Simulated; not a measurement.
## AlRu, first-principles data

AlRu:
```yaml
crystal:
  lattice:
    - [2.98251, 0.00000, 0.00000]
    - [0.00000, 2.98251, 0.00000]
    - [0.00000, 0.00000, 2.98251]
  atoms:
    - { symbol: Al, position: [0.00000, 0.00000, 0.00000] }
    - { symbol: Ru, position: [0.50000, 0.50000, 0.50000] }
```

Space group Pm-3m (No. 221), CsCl type; conventional cell a = 2.9825 Å, b = 2.9825 Å, c = 2.9825 Å, α = 90.00°, β = 90.00°, γ = 90.00°.

Method: the unnamed program at the r²SCAN level (PAW). Structure relaxed to zero pressure with the same functional. Other levels are named where they apply.

Cell and energy:

- Volume per atom: 13.27 Å³
- Density: 8.01 g/cm³
- Formation energy from the elements (no fitted shifts): -0.71 eV/atom

Electronic structure:

* **Electronic character**: metallic (no gap)
* **Density of states at the Fermi level**: 0.78 states/eV per atom (mean over ±0.08 eV)
* **Gap with spin–orbit coupling**: none (metallic)

Mechanics:

Bulk modulus (Birch–Murnaghan fit): 220 GPa
Pressure derivative B′: 4.3
Elastic constants (relaxed ions, GPa): C11 = 348, C12 = 157, C44 = 136
Mechanical stability: stable (all eigenvalues of C positive)
Hill bulk and shear moduli: 221 and 118 GPa
Young's modulus: 300 GPa
Poisson's ratio: 0.27
Debye temperature from the elastic constants: 537 K

Phonons:

* **Highest zone-centre frequency**: 323 cm⁻¹
* **Zone-centre stability**: no imaginary mode at Γ
* **Dynamical stability on the path**: stable (no imaginary branch)
* **Zero-point energy**: 44.5 meV/atom
* **Vibrational entropy at 300 K**: 25.1 J/(K·mol of atoms)

Charges:

* **Bader charges**: Al +2.07, Ru -2.07 e

Measured values beside these (the calculation is for a static lattice, so differences also hold thermal and zero-point effects unless the basis says static lattice):

| quantity | measured | r²SCAN | basis and source |
|---|---|---|---|
| ΔH_f (eV/atom) | -0.64 | -0.71 | room temperature; 298 K; as given in Amanda Wang, Ryan Kingsbury, Matthew McDermott et al., Scientific Reports (2021), doi:10.1038/s41598-021-94550-5 |

The r²SCAN relaxation kept the symmetry of its start. The run is not spin-polarised. As this level gives no gap, shear constants depend on the k-mesh and smearing (Fermi–Dirac, 0.1 eV here). As this level gives no gap, phonon frequencies hold no LO–TO term and depend on the k-mesh and smearing (Fermi–Dirac, 0.1 eV here). The references are the lowest solids computed at this level, not always the standard phases. Scalar-relativistic: spin–orbit coupling is off unless named, which matters more the heavier the elements.

Potentials: the later of the program's two PAW sets.
